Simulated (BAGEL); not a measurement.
# SF4 (sulfur tetrafluoride) at B3LYP/6-31G(d) (density fitting with qzvpp-jkfit, spherical functions)

What is the energy change on altering one bond length of SF4 (sulfur tetrafluoride) at B3LYP/6-31G* (density fitting with qzvpp-jkfit, spherical functions)? 

The results are computed with BAGEL 1.2.2.

8 further runs of the same task are left out: 8 set aside as unsound or not needed.

**Measured values to compare with.**

From NIST CCCBDB, for the gas: dipole moment 0.63 D.

How close the calculation comes is told below.

## (1) The molecule

SF4: 5 atoms, total charge 0, spin state singlet. As SMILES, `FS(F)(F)F`. The coordinates come from a PBE0-D4/def2-TZVP relaxation.

Bond lengths: F1–S2 1.553 Å, S2–F3 1.649 Å, S2–F4 1.649 Å, S2–F5 1.553 Å. Angles: F1–S2–F3 87.6°, F1–S2–F4 87.6°, F1–S2–F5 101.3°, F3–S2–F4 172.5°, F3–S2–F5 87.6°, F4–S2–F5 87.6°.

## (2) A single-point energy at B3LYP/6-31G(d) (density fitting with qzvpp-jkfit, spherical functions)

File dft.json:

```json
{ "bagel": [

{
  "title": "molecule",
  "basis": "6-31gs.json",
  "df_basis": "qzvpp-jkfit",
  "angstrom": "true",
  "geometry": [
    { "atom": "F", "xyz": [      -0.561200,      -0.228000,       1.172800 ] },
    { "atom": "S", "xyz": [       0.064000,      -0.357400,      -0.243000 ] },
    { "atom": "F", "xyz": [       1.536700,      -0.462000,       0.491400 ] },
    { "atom": "F", "xyz": [      -1.440100,      -0.077300,      -0.858200 ] },
    { "atom": "F", "xyz": [       0.400600,       1.124600,      -0.563100 ] }
  ]
},

{
  "title": "ks",
  "xc_func": "b3lyp"
},

{
  "title": "print",
  "file": "orbitals.molden",
  "orbitals": "true"
}

]}
```

The basis set 6-31G* is read from a file made from the Basis Set Exchange's data (not shown).

Run with:

```
$ BAGEL_NUM_THREADS=1 BAGEL dft.json > dft.out
```

Log:

```text
* using 1 threads per process

  ===============================================================
  ===============================================================

  *** Geometry ***

  { "atom" : "F", "xyz" : [     -1.060514,     -0.430858,      2.216271 ] },
  { "atom" : "S", "xyz" : [      0.120942,     -0.675388,     -0.459203 ] },
  { "atom" : "F", "xyz" : [      2.903942,     -0.873053,      0.928611 ] },
  { "atom" : "F", "xyz" : [     -2.721395,     -0.146076,     -1.621763 ] },
  { "atom" : "F", "xyz" : [      0.757024,      2.125186,     -1.064105 ] },

  Number of auxiliary basis functions:      436

  Since a DF basis is specified, we compute 2- and 3-index integrals:
    o Being stored without compression. Storage requirement is 0.019 GB

  Number of basis functions:       74
  Number of electrons      :       52

    * METHOD: MOLECULE                             0.18

  *** Kohn-Sham DFT ***

    * Removing 8852 points whose weight is below 1.00e-10
    * Grid points: 65678

  === Nuclear Repulsion ===
   298.7190389404

       - DIIS with orbital gradients will be used.

  === KS iteration (b3lyp / 6-31gs.json) ===
      0       -762.15346407          0.17043686           0.39
      1       -776.22765934          0.19512440           0.37
      2       -757.61956713          0.20447852           0.28
      3       -793.25160680          0.07822384           0.28
      4       -797.23070044          0.02116258           0.30
      5       -797.44597529          0.00338429           0.33
      6       -797.44566361          0.00338837           0.34
      7       -797.44991563          0.00049757           0.34
      8       -797.45002272          0.00007511           0.31
      9       -797.45002514          0.00001746           0.28
     10       -797.45002518          0.00001458           0.32
     11       -797.45002527          0.00000350           0.31
     12       -797.45002527          0.00000066           0.29
     13       -797.45002527          0.00000052           0.40
     14       -797.45002527          0.00000011           0.45
     15       -797.45002527          0.00000001           0.38
     16       -797.45002527          0.00000001           0.33
    * SCF iteration converged.

    * Permanent dipole moment:
           (   -0.037304,     0.207774,     0.141172) a.u.

    * METHOD: KS                                   6.02

    * METHOD: PRINT                                0.01

  ===============================================================
```

It took 6.6 s on 1 thread of Intel Xeon Platinum 8488C (Sapphire Rapids), shared host; peak memory 0.27 GiB.

## (3) The distorted shape at the same level

File input.json:

```json
{ "bagel" : [

{
  "title" : "molecule",
  "basis" : "6-31gs.json",
  "df_basis" : "qzvpp-jkfit",
  "angstrom" : true,
  "geometry" : [
    { "atom" : "F", "xyz" : [      -0.611700,      -0.450345,       1.220825 ] },
    { "atom" : "S", "xyz" : [       0.013500,      -0.579745,      -0.194975 ] },
    { "atom" : "F", "xyz" : [       1.486200,      -0.684345,       0.539425 ] },
    { "atom" : "F", "xyz" : [      -1.490600,      -0.299645,      -0.810175 ] },
    { "atom" : "F", "xyz" : [       0.400600,       1.124600,      -0.563100 ] }
  ]
},

{
  "title" : "ks",
  "xc_func" : "b3lyp"
},

{
  "title" : "print",
  "file" : "orbitals.molden",
  "orbitals" : true
}

]}
```

The basis set 6-31G* is read from a file made from the Basis Set Exchange's data (not shown).

Run with:

```
$ BAGEL_NUM_THREADS=1 BAGEL input.json > input.out
```

Log:

```text
* using 1 threads per process

  ===============================================================
  ===============================================================

  *** Geometry ***

  { "atom" : "F", "xyz" : [     -1.155945,     -0.851029,      2.307025 ] },
  { "atom" : "S", "xyz" : [      0.025511,     -1.095559,     -0.368449 ] },
  { "atom" : "F", "xyz" : [      2.808511,     -1.293225,      1.019366 ] },
  { "atom" : "F", "xyz" : [     -2.816826,     -0.566247,     -1.531009 ] },
  { "atom" : "F", "xyz" : [      0.757024,      2.125186,     -1.064105 ] },

  Number of auxiliary basis functions:      436

  Since a DF basis is specified, we compute 2- and 3-index integrals:
    o Being stored without compression. Storage requirement is 0.019 GB

  Number of basis functions:       74
  Number of electrons      :       52

    * METHOD: MOLECULE                             0.23

  *** Kohn-Sham DFT ***

    * Removing 8533 points whose weight is below 1.00e-10
    * Grid points: 65997

  === Nuclear Repulsion ===
   288.4104272327

       - DIIS with orbital gradients will be used.

  === KS iteration (b3lyp / 6-31gs.json) ===
      0       -756.89046161          0.17423077           0.35
      1       -704.69847410          0.24098344           0.31
      2       -726.61926299          0.22545275           0.31
      3       -775.26451224          0.18904536           0.29
      4       -794.13164756          0.07247875           0.30
      5       -796.47232929          0.04841385           0.30
      6       -797.35049171          0.01415981           0.29
      7       -797.40384376          0.00899339           0.30
      8       -797.43585991          0.00152767           0.33
      9       -797.43672026          0.00071186           0.31
     10       -797.43689466          0.00031767           0.36
     11       -797.43693952          0.00003739           0.34
     12       -797.43694008          0.00001205           0.36
     13       -797.43694010          0.00001093           0.31
     14       -797.43694014          0.00000382           0.30
     15       -797.43694015          0.00000090           0.30
     16       -797.43694015          0.00000076           0.32
     17       -797.43694015          0.00000021           0.28
     18       -797.43694015          0.00000005           0.30
     19       -797.43694015          0.00000003           0.31
     20       -797.43694015          0.00000001           0.30
     21       -797.43694015          0.00000001           0.29
    * SCF iteration converged.

    * Permanent dipole moment:
           (    0.060808,     0.567358,     0.027259) a.u.

    * METHOD: KS                                   7.21

    * METHOD: PRINT                                0.01

  ===============================================================
```

It took 7.8 s on 1 thread of Intel Xeon Platinum 8488C (Sapphire Rapids), shared host; peak memory 0.27 GiB.

## (4) Results

At B3LYP/6-31G* (density fitting with qzvpp-jkfit, spherical functions):

| quantity | value |
| --- | --- |
| first shape: total energy | -797.45003 Eh |
| first shape: dipole moment | 0.65 D |
| first shape: HOMO energy | -9.07 eV |
| first shape: LUMO energy | -1.67 eV |
| first shape: HOMO–LUMO gap | 7.40 eV |
| distorted shape: total energy | -797.43694 Eh |
| distorted shape: dipole moment | 1.45 D |
| distorted shape: HOMO energy | -9.44 eV |
| distorted shape: LUMO energy | -3.04 eV |
| distorted shape: HOMO–LUMO gap | 6.40 eV |
| energy change with the S2–F5 bond stretched from 1.553 to 1.786 Å | 0.356 eV |

What this shows: With the S2–F5 bond stretched from 1.553 to 1.786 Å the energy rises by 0.36 eV (34.4 kJ/mol). The first shape isn't relaxed at this level, so the change isn't measured from a minimum. Experiment gives 0.63 D for the dipole moment (NIST CCCBDB), so the computed value is 0.02 D (2.5 %) too high.
